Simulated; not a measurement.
# BNH (doublet): the correlation ladder, cc-pVDZ

Aim: climb from Hartree-Fock through coupled cluster and multireference methods for BNH (doublet) at one geometry and basis, and see what each rung misses.

Computed with an electronic-structure code, Gaussian basis. Level: cc-pVDZ, core rule «outside noble gas», up to 2 orbitals frozen.

To be run: UHF; CCSD(T) on ROHF; CCSD(T) on UHF; BCCD(T) on ROHF; CISD; CCSDT(Q) on ROHF; CCSDT(Q) on UHF; CCSDTQ on ROHF; CCSDTQ on UHF; CASSCF and MRCISD+Q, 9 electrons in 9 orbitals; CASSCF and NEVPT2, 9 electrons in 9 orbitals.

7 further runs of the same task are left out: 2 for a known fault of the program, 5 set aside as unsound or not needed.

**1. What is computed**

The geometry is a PBE0/def2-TZVP stationary point (not a proven minimum).

3 atoms, charge 0, spin multiplicity 2.

Atoms are counted from 1 here; the program's logs count them from 0.

Bond lengths: B1–N2 1.306 Å, B1–H3 1.174 Å. Angles: N2–B1–H3 180.0°.

Geometry (Å):

```xyz
3
charge 0, multiplicity 2
B     0.0000    0.0000    0.0439
N     0.0000    0.0000   -1.2617
H     0.0000    0.0000    1.2178
```

In the tables R marks a restricted open-shell determinant and U an unrestricted one; 'valence' is the active space of 9 electrons in 9 orbitals; energies count from the table's Hartree-Fock row.

**2. UHF**

in.yaml

```yaml
crystal:
  periodic: [false, false, false]
  atoms:
    - {symbol: B, position_ang: [0.000000, 0.000000, 0.043923]}
    - {symbol: N, position_ang: [0.000000, 0.000000, -1.261739]}
    - {symbol: H, position_ang: [0.000000, 0.000000, 1.217815]}
basis:
  gaussian: {orbitals: cc-pVDZ}
magnetization: {spin_polarized: true, initial_magnetization: 1}
hamiltonian: {xc: hf}
output: {orbitals: {seedname: orbitals}}
```

Started as:

```console
> dft run in.yaml --threads 1 --pin off --events-out ev --progress --plain --max-ram 2816MiB --backend cpu
```

The program printed:

```text
Functional definition: HF
  name "HF"
  cite "Fock, Z. Phys. 61, 126 (1930) doi:10.1007/BF01340294"
  parent pbe
  exchange = exact_x
  correlation = 0
311 factors; integrals over basis functions are off by at most 1.4e-3 eV
mean field evaluation 1: about -2165.4897 eV, gradient 1.6e1 eV
mean field evaluation 2: about -2165.4910 eV, gradient 1.6e1 eV
mean field evaluation 4: about -2167.0885 eV, gradient 1.6e0 eV
mean field evaluation 8: about -2167.1296 eV, gradient 4.2e-2 eV
mean field evaluation 16: about -2166.6056 eV, gradient 1.8e0 eV
mean field evaluation 32: about -2163.0120 eV, gradient 2.0e1 eV
mean field evaluation 64: about -2166.4950 eV, gradient 3.4e0 eV
mean field evaluation 96: about -2167.1249 eV, gradient 2.1e-1 eV
mean field -2167.12966838 eV, -79.6405463797 hartree, gradient 2.6e-5 eV, S^2 0.783174; 0 other end points of the search recorded, 0 dependent functions left out
reference -2167.12966838 eV, -79.6405463797 hartree; 7, 6 occupied and 26, 27 virtual orbitals, 311 factors
Total energy: -2167.12966838 eV, -79.6405463797 hartree
```

Run time: 0.31 s. Hardware: 1 thread of AMD EPYC 7R13, shared host.

From the report: ⟨S²⟩ of the determinant 0.783 (pure doublet: 0.75).

**3. CCSD(T) on ROHF**

Changes to in.yaml since step 2:

```diff
@@ -8,4 +8,4 @@
   gaussian: {orbitals: cc-pVDZ}
-magnetization: {spin_polarized: true, initial_magnetization: 1}
-hamiltonian: {xc: hf}
-output: {orbitals: {seedname: orbitals}}
+magnetization: {spin_polarized: false, initial_magnetization: 1}
+correlation: {method: ccsd_t, electrons: outside_noble_gas}
+output: {forces: true}
```

Launched as before.

The program printed, shortened:

```text
Functional definition: HF
  name "HF"
  cite "Fock, Z. Phys. 61, 126 (1930) doi:10.1007/BF01340294"
  parent pbe
[...]
311 factors; integrals over basis functions are off by at most 1.4e-3 eV
[...]
mean field -2167.04487390 eV, -79.6374302399 hartree, gradient 3.1e-6 eV, S^2 0.750000; 6 other end points of the search recorded, 0 dependent functions left out
[...]
determinant -2167.04487390 eV, -79.6374302399 hartree, with singles and doubles -2173.22979117 eV, -79.8647217575 hartree
determinant -2165.63076235 eV, -79.5854625991 hartree, with singles and doubles -2172.24447197 eV, -79.8285119448 hartree
2 core orbitals not correlated: weight in the atoms' cores, before any rotation towards them, 1.000 or more for the frozen orbitals, at most 0.000 for the correlated occupied ones
reference -2167.04487390 eV, -79.6374302399 hartree; 5, 4 occupied and 26, 27 virtual orbitals, 311 factors
second order -5.50421182 eV of doubles, -0.04844638 eV of singles
cycle   1  -6.18536076 eV  change   -4.4e-4 eV  update   7.9e-4
[...]
cycle   9  -6.18575867 eV  change   -1.5e-8 eV  update   6.3e-7
perturbative correction -0.20648337 eV, -0.0075881238 hartree
[...]
Total energy: -2173.43711593 eV, -79.8723408020 hartree
Atom 0 at     0.000000     0.000000     0.043923 Å, force     0.000000     0.000000     1.132747 eV/Å
Atom 1 at     0.000000     0.000000    -1.261739 Å, force    -0.000000    -0.000000    -1.475259 eV/Å
Atom 2 at     0.000000     0.000000     1.217815 Å, force     0.000000     0.000000     0.342512 eV/Å
Dipole moment:    -0.000000     0.000000     0.488058 e Å
```

It took 1.6 s on 1 thread of AMD EPYC 7R13, shared host.

From the report: correlation -6.3922 eV; T1 0.022; largest double amplitude 0.10.

**4. CCSD(T) on UHF**

Changes to in.yaml since step 3:

```diff
@@ -8,3 +8,3 @@
   gaussian: {orbitals: cc-pVDZ}
-magnetization: {spin_polarized: false, initial_magnetization: 1}
+magnetization: {spin_polarized: true, initial_magnetization: 1}
 correlation: {method: ccsd_t, electrons: outside_noble_gas}
```

The command is unchanged.

The program printed, shortened:

```text
Functional definition: HF
  name "HF"
  cite "Fock, Z. Phys. 61, 126 (1930) doi:10.1007/BF01340294"
  parent pbe
[...]
311 factors; integrals over basis functions are off by at most 1.4e-3 eV
[...]
mean field -2167.12966838 eV, -79.6405463797 hartree, gradient 2.7e-6 eV, S^2 0.783174; 8 other end points of the search recorded, 0 dependent functions left out
determinant -2167.12966838 eV, -79.6405463797 hartree, with singles and doubles -2173.23277044 eV, -79.8648312437 hartree
determinant -2165.89702581 eV, -79.5952476008 hartree, with singles and doubles -2172.24586658 eV, -79.8285631957 hartree
2 core orbitals not correlated: weight in the atoms' cores, before any rotation towards them, 1.000 or more for the frozen orbitals, at most 0.000 for the correlated occupied ones
reference -2167.12966838 eV, -79.6405463797 hartree; 5, 4 occupied and 26, 27 virtual orbitals, 311 factors
second order -5.42170238 eV of doubles, -0.00000000 eV of singles
cycle   1  -6.10386232 eV  change   -7.6e-4 eV  update   1.3e-3
[...]
cycle  10  -6.10469164 eV  change    1.1e-7 eV  update   3.3e-7
perturbative correction -0.20156549 eV, -0.0074073951 hartree
[...]
Total energy: -2173.43592551 eV, -79.8722970546 hartree
Atom 0 at     0.000000     0.000000     0.043923 Å, force     0.000000    -0.000000     1.096153 eV/Å
Atom 1 at     0.000000     0.000000    -1.261739 Å, force     0.000000     0.000000    -1.439081 eV/Å
Atom 2 at     0.000000     0.000000     1.217815 Å, force    -0.000000     0.000000     0.342928 eV/Å
Dipole moment:    -0.000000    -0.000000     0.489423 e Å
```

It took 1.9 s on 1 thread of AMD EPYC 7R13, shared host.

From the report: ⟨S²⟩ of the determinant 0.783 (pure doublet: 0.75); correlation -6.3063 eV; T1 0.026; largest double amplitude 0.10.

**5. BCCD(T) on ROHF**

Changes to in.yaml since step 4:

```diff
@@ -8,4 +8,3 @@
   gaussian: {orbitals: cc-pVDZ}
-magnetization: {spin_polarized: true, initial_magnetization: 1}
-correlation: {method: ccsd_t, electrons: outside_noble_gas}
-output: {forces: true}
+magnetization: {spin_polarized: false, initial_magnetization: 1}
+correlation: {method: bccd_t, electrons: outside_noble_gas}
```

Launched as before.

The program printed, shortened:

```text
Functional definition: HF
  name "HF"
  cite "Fock, Z. Phys. 61, 126 (1930) doi:10.1007/BF01340294"
  parent pbe
[...]
311 factors; integrals over basis functions are off by at most 1.4e-3 eV
[...]
mean field -2167.04487390 eV, -79.6374302399 hartree, gradient 3.1e-6 eV, S^2 0.750000; 6 other end points of the search recorded, 0 dependent functions left out
[...]
determinant -2167.04487390 eV, -79.6374302399 hartree, with singles and doubles -2173.22979117 eV, -79.8647217575 hartree
determinant -2165.63076235 eV, -79.5854625991 hartree, with singles and doubles -2172.24447197 eV, -79.8285119448 hartree
2 core orbitals not correlated: weight in the atoms' cores, before any rotation towards them, 1.000 or more for the frozen orbitals, at most 0.000 for the correlated occupied ones
reference -2167.04487390 eV, -79.6374302399 hartree; 5, 4 occupied and 26, 27 virtual orbitals, 311 factors
second order -5.50421182 eV of doubles, -0.04844638 eV of singles
cycle   1  -6.16665125 eV  change    1.8e-2 eV  update   1.4e-2
[...]
cycle   9  -6.16752789 eV  change    1.4e-6 eV  update   9.8e-6
perturbative correction -0.22109824 eV, -0.0081252104 hartree
Total energy: -2173.43350002 eV, -79.8722079197 hartree
```

It took 1.4 s on 1 thread of AMD EPYC 7R13, shared host.

From the report: correlation -6.3886 eV; largest double amplitude 0.10.

**6. CISD**

Changes to in.yaml since step 5:

```diff
@@ -9,2 +9,2 @@
 magnetization: {spin_polarized: false, initial_magnetization: 1}
-correlation: {method: bccd_t, electrons: outside_noble_gas}
+correlation: {active_space: {ras: {orbitals: [4, 1, 26], electrons: 9, max_holes: 2, max_particles: 2}, fixed_orbitals: true}}
```

Same command.

The program printed:

```text
Functional definition: HF
  name "HF"
  cite "Fock, Z. Phys. 61, 126 (1930) doi:10.1007/BF01340294"
  parent pbe
  exchange = exact_x
  correlation = 0
311 factors; integrals over basis functions are off by at most 1.4e-3 eV
mean field evaluation 1: about -2165.5477 eV, gradient 2.1e1 eV
mean field evaluation 2: about -2165.5491 eV, gradient 2.1e1 eV
mean field evaluation 4: about -2167.0002 eV, gradient 2.6e0 eV
mean field evaluation 8: about -2167.0449 eV, gradient 3.6e-3 eV
mean field evaluation 16: about -2167.0449 eV, gradient 2.7e-6 eV
mean field evaluation 32: about -2165.6308 eV, gradient 1.4e-4 eV
mean field -2167.04487390 eV, -79.6374302399 hartree, gradient 3.1e-6 eV, S^2 0.750000; 6 other end points of the search recorded, 0 dependent functions left out
reference -2167.04487390 eV, -79.6374302399 hartree; 7, 6 occupied and 26, 27 virtual orbitals, 311 factors
state -2172.86641330 eV, -79.8513678671 hartree
Total energy: -2172.86641330 eV, -79.8513678671 hartree
```

Wall time 1 s (1 thread of AMD EPYC 7R13, shared host).

From the report: 8,097 determinants.

**7. CCSDT(Q) on ROHF**

Changes to in.yaml since step 6:

```diff
@@ -9,2 +9,2 @@
 magnetization: {spin_polarized: false, initial_magnetization: 1}
-correlation: {active_space: {ras: {orbitals: [4, 1, 26], electrons: 9, max_holes: 2, max_particles: 2}, fixed_orbitals: true}}
+correlation: {method: ccsdt_q, electrons: outside_noble_gas}
```

Same command.

The program printed, shortened:

```text
Functional definition: HF
  name "HF"
  cite "Fock, Z. Phys. 61, 126 (1930) doi:10.1007/BF01340294"
  parent pbe
[...]
575 factors; integrals over basis functions are off by at most 1.9e-7 eV
[...]
mean field -2167.04489306 eV, -79.6374309440 hartree, gradient 3.1e-6 eV, S^2 0.750000; 6 other end points of the search recorded, 0 dependent functions left out
[...]
determinant -2167.04489306 eV, -79.6374309440 hartree, with singles and doubles -2173.22980210 eV, -79.8647221591 hartree
determinant -2165.63078553 eV, -79.5854634509 hartree, with singles and doubles -2172.24448440 eV, -79.8285124016 hartree
2 core orbitals not correlated: weight in the atoms' cores, before any rotation towards them, 1.000 or more for the frozen orbitals, at most 0.000 for the correlated occupied ones
reference -2167.04489306 eV, -79.6374309440 hartree; 5, 4 occupied and 26, 27 virtual orbitals, 575 factors
second order -5.50421800 eV of doubles, -0.04844619 eV of singles
cycle   1  -5.91690553 eV  change   -3.6e-1 eV  update   8.2e-2
[...]
cycle  17  -6.41898491 eV  change   -3.7e-7 eV  update   8.9e-7
perturbative correction -0.01764864 eV, -0.0006485756 hartree
Total energy: -2173.48152661 eV, -79.8739728642 hartree
```

Wall time 6.5 s (1 thread of AMD EPYC 7R13, shared host).

From the report: correlation -6.4366 eV; T1 0.021; largest double amplitude 0.11.

**8. CCSDT(Q) on UHF**

Changes to in.yaml since step 7:

```diff
@@ -8,3 +8,3 @@
   gaussian: {orbitals: cc-pVDZ}
-magnetization: {spin_polarized: false, initial_magnetization: 1}
+magnetization: {spin_polarized: true, initial_magnetization: 1}
 correlation: {method: ccsdt_q, electrons: outside_noble_gas}
```

Launched as before.

The program printed, shortened:

```text
Functional definition: HF
  name "HF"
  cite "Fock, Z. Phys. 61, 126 (1930) doi:10.1007/BF01340294"
  parent pbe
[...]
575 factors; integrals over basis functions are off by at most 1.9e-7 eV
[...]
mean field -2167.12968671 eV, -79.6405470534 hartree, gradient 2.7e-6 eV, S^2 0.783173; 10 other end points of the search recorded, 0 dependent functions left out
determinant -2167.12968671 eV, -79.6405470534 hartree, with singles and doubles -2173.23278154 eV, -79.8648316517 hartree
determinant -2165.89704960 eV, -79.5952484751 hartree, with singles and doubles -2172.24587836 eV, -79.8285636285 hartree
2 core orbitals not correlated: weight in the atoms' cores, before any rotation towards them, 1.000 or more for the frozen orbitals, at most 0.000 for the correlated occupied ones
reference -2167.12968671 eV, -79.6405470534 hartree; 5, 4 occupied and 26, 27 virtual orbitals, 575 factors
second order -5.42171051 eV of doubles, -0.00000000 eV of singles
cycle   1  -5.80682661 eV  change   -3.9e-1 eV  update   8.2e-2
[...]
cycle  18  -6.33485776 eV  change    1.8e-7 eV  update   7.5e-7
perturbative correction -0.01920682 eV, -0.0007058377 hartree
Total energy: -2173.48375129 eV, -79.8740546197 hartree
```

Wall time 7 s (1 thread of AMD EPYC 7R13, shared host).

From the report: ⟨S²⟩ of the determinant 0.783 (pure doublet: 0.75); correlation -6.3541 eV; T1 0.027; largest double amplitude 0.11.

(Continued in part 2 of 2.)
